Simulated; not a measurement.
# H₂O (SMILES O): single points off equilibrium

Aim: energy, forces and dipole at a structure displaced at random from a GFN2-xTB minimum, from CCSD(T) and from density functionals.

Program: an electronic-structure code, Gaussian basis. Level of theory: single points in def2-TZVPP. These are calculated values, not measurements.

Correlated methods freeze the cores. B3LYP uses VWN-RPA correlation.

### Step 1. Starting geometry

SMILES `O`, 3 atoms, charge 0, spin multiplicity 1.

Atoms are counted from 1 here; the program's logs count them from 0.

Bond lengths: O1–H2 1.143 Å, O1–H3 0.966 Å. Angles: H2–O1–H3 80.0°.

Coordinates:

```csv
atom,x (Å),y (Å),z (Å)
O1,-0.4626,0.2375,-0.2065
H2,0.5373,0.5374,0.2580
H3,-0.1059,-0.6355,0.0008
```

### Step 2. CCSD(T)/def2-TZVPP

Contents of run/in.yaml:

```yaml
crystal:
  periodic: [false, false, false]
  atoms:
    - {symbol: O, position_ang: [-0.462600, 0.237500, -0.206500]}
    - {symbol: H, position_ang: [0.537300, 0.537400, 0.258000]}
    - {symbol: H, position_ang: [-0.105900, -0.635500, 0.000800]}
basis:
  gaussian: {orbitals: def2-TZVPP}
correlation: {method: ccsd_t}
output: {forces: true}
```

The command line of these runs was not kept.

### Step 3. PBE0-D4/def2-TZVPP

run/in.yaml, as its differences from that of step 2:

```diff
@@ -8,3 +8,3 @@
   gaussian: {orbitals: def2-TZVPP}
-correlation: {method: ccsd_t}
-output: {forces: true}
+hamiltonian: {xc: pbe0, dispersion: d4}
+output: {forces: true, orbitals: {seedname: orbitals}}
```

### Step 4. wB97M-V/def2-TZVPP

run/in.yaml, as its differences from that of step 3:

```diff
@@ -8,3 +8,3 @@
   gaussian: {orbitals: def2-TZVPP}
-hamiltonian: {xc: pbe0, dispersion: d4}
-output: {forces: true, orbitals: {seedname: orbitals}}
+hamiltonian: {xc: {name: wB97M-V}}
+output: {forces: true}
```

### Step 5. r2SCAN-D4/def2-TZVPP

run/in.yaml, as its differences from that of step 4:

```diff
@@ -8,3 +8,3 @@
   gaussian: {orbitals: def2-TZVPP}
-hamiltonian: {xc: {name: wB97M-V}}
+hamiltonian: {xc: r2scan, dispersion: d4}
 output: {forces: true}
```

### Step 6. PBE-D4/def2-TZVPP

run/in.yaml, as its differences from that of step 5:

```diff
@@ -8,3 +8,3 @@
   gaussian: {orbitals: def2-TZVPP}
-hamiltonian: {xc: r2scan, dispersion: d4}
+hamiltonian: {xc: pbe, dispersion: d4}
 output: {forces: true}
```

### Step 7. BHLYP-D4/def2-TZVPP

run/in.yaml, as its differences from that of step 6:

```diff
@@ -8,3 +8,3 @@
   gaussian: {orbitals: def2-TZVPP}
-hamiltonian: {xc: pbe, dispersion: d4}
+hamiltonian: {xc: {name: BHLYP}, dispersion: d4}
 output: {forces: true}
```

### Step 8. B3LYP-D4/def2-TZVPP

run/in.yaml, as its differences from that of step 7:

```diff
@@ -8,3 +8,3 @@
   gaussian: {orbitals: def2-TZVPP}
-hamiltonian: {xc: {name: BHLYP}, dispersion: d4}
+hamiltonian: {xc: {name: B3LYP}, dispersion: d4}
 output: {forces: true}
```

(Steps that only read results are left out.)

Q: Predict the outcome of this session. Wanted: energy less free atoms, CCSD(T)/def2-TZVPP; RMS force component; RMS force error; HOMO and LUMO, PBE0-D4; T1 diagnostic.

**Answer**, as computed:

| quantity | value |
| --- | --- |
| energy less free atoms, CCSD(T)/def2-TZVPP | -863.1 kJ/mol |
| RMS force component | 2.452 to 3.012 eV/Å over the methods |
| RMS force error | PBE0-D4 0.114, wB97M-V 0.073, r2SCAN-D4 0.023, PBE-D4 0.312, BHLYP-D4 0.447, B3LYP-D4 0.042 eV/Å |
| HOMO and LUMO, PBE0-D4 | -8.89 and -0.06 eV |
| T1 diagnostic | 0.010 |

Against CCSD(T) the functionals' energies less atoms differ by -36.5 to +45.2 kJ/mol, PBE-D4 by -36.5 kJ/mol. A larger basis would deepen the CCSD(T) value, while the functionals are nearly converged already, so the order here is not reliable. On forces the order runs from r2SCAN-D4 to BHLYP-D4. Frozen-core CCSD(T) forces in triple zeta carry basis errors of their own, and this is one geometry, so small gaps rank nothing.

**Sources of the measured values.**

The water molecule has been measured as vapour, isolated in solid neon, and enclosed singly in $\mathrm{C_{60}}$, where the cage alters its properties.

Infrared absorption of solid $\mathrm{H_2O@C_{60}}$ at 5 K puts the bending fundamental $\nu_2$ at $1569.2\ \mathrm{cm^{-1}}$ for ortho and $1571.0\ \mathrm{cm^{-1}}$ for para water, and the symmetric stretch $\nu_1$ at $3573.2$ and $3573.7\ \mathrm{cm^{-1}}$ respectively [2]. The antisymmetric stretch $\nu_3$, an average of two rovibrational lines, is $3659.6\ \mathrm{cm^{-1}}$ [2]. Combination bands lie at $5205.2$ ($\nu_2+\nu_3$), $6716.6$ ($2\nu_2+\nu_3$, 10 K) and $7065.8\ \mathrm{cm^{-1}}$ ($\nu_1+\nu_3$) [2]. The overtones $2\nu_2$, $3105.5\ \mathrm{cm^{-1}}$ at 10 K, and $2\nu_1$, $7027.0\ \mathrm{cm^{-1}}$, are estimates from para lines less their rotational energy [2]. Relative to free water, the cage lowers the bend and its overtone by 1.6% and the other frequencies by about 2.4% [2]. In solid neon at 6.5 K, a water band in the bending region appears at $1595.9\ \mathrm{cm^{-1}}$ [3]. Anharmonicity places the fundamentals of free water below its harmonic wavenumbers, by roughly $180\ \mathrm{cm^{-1}}$ for the stretches and $50\ \mathrm{cm^{-1}}$ for the bend, and the cage shift is additional.

The caged molecule also absorbs at $110\ \mathrm{cm^{-1}}$ through quantised motion of its centre of mass [2]. Fitted ground-state rotational constants, which absorb translation–rotation coupling, are $A=24.15\pm0.17$, $B=15.3\pm0.8$ and $C=8.48\pm0.07\ \mathrm{cm^{-1}}$ [2]. The dipole moment is $0.50\pm0.05$ D from infrared intensities, against $0.51\pm0.05$ D from earlier dielectric measurements [2]. Both are about a quarter of the free-molecule value, a reduction ascribed to the opposing dipole induced in the cage [2].

For $\mathrm{H_2{}^{17}O}$ vapour at 0.1–0.3 Pa, Lamb-dip spectroscopy gives $216698971.73\pm0.02$ MHz for the $1_{11}\leftarrow0_{00}$ line of the $(200)\leftarrow(000)$ overtone, with hyperfine structure removed [4]. This is a single rovibrational line, not the band origin. The $^{17}\mathrm{O}$ quadrupole coupling constants in the excited (200) state are $\chi_{aa}=-8.86\pm0.09$ and $\chi_{bb}=-1.86\pm0.14$ MHz, with $3\sigma$ uncertainties [4].

Electron impact gives an appearance energy of $12.6\pm0.5$ eV for $\mathrm{H_2O^+}$, measured on residual water from a copper carboxylate sample [5]. Emission from excited $\mathrm{H_2O^+}$ in high bending levels begins at $15.8\pm0.3$ eV, compared with an earlier $15.0\pm0.5$ eV [1]; these are not lowest ionisation energies.

Dissociation to $\mathrm{OH}(A\,^2\Sigma^+)$ has an emission threshold of $9.4\pm0.3$ eV, just above the thermochemical minimum, while an earlier measurement gave $9.0\pm0.3$ eV [1]. The two agree within their uncertainties. Balmer-$\alpha$ emission from the hydrogen fragment starts at $17.74\pm0.3$ eV, and emission from $\mathrm{OH^+}(A\,^3\Pi)$ at about $23.0\pm0.3$ eV [1]. The latter exceeds its thermochemical minimum by more than 1 eV, so it is better read as an onset of detectable emission than as a reaction energy.

Sources

[1] "Diagnostics of collisions between electrons and water molecules in near-ultraviolet and visible wavelengths" (2019, arXiv:1909.08878)
[2] "Infrared spectroscopy of endohedral water in C$_{60}$" (2021, arXiv:2102.06389)
[3] "Separate silicate and carbonaceous solids formed from mixed atomic and molecular species diffusing in neon ice" (2020, arXiv:2002.10728)
[4] "Hyperfine-Resolved Near-Infrared Spectra of H217O" (2021, doi:10.1021/acs.jpca.1c05681)
[5] "Electron interaction with copper(II) carboxylate compounds" (2018, doi:10.3762/bjnano.9.38)

Wall times with 3 atoms in the input: BHLYP-D4/def2-TZVPP, 0.25 s; PBE-D4/def2-TZVPP, 0.25 s; PBE0-D4/def2-TZVPP, 0.25 s; B3LYP-D4/def2-TZVPP, 0.3 s; wB97M-V/def2-TZVPP, 0.5 s; r2SCAN-D4/def2-TZVPP, 0.55 s; CCSD(T)/def2-TZVPP, 0.91 s. They ran on 4 threads (processor not recorded). Each time covers all that its run computed. The program was a development build.
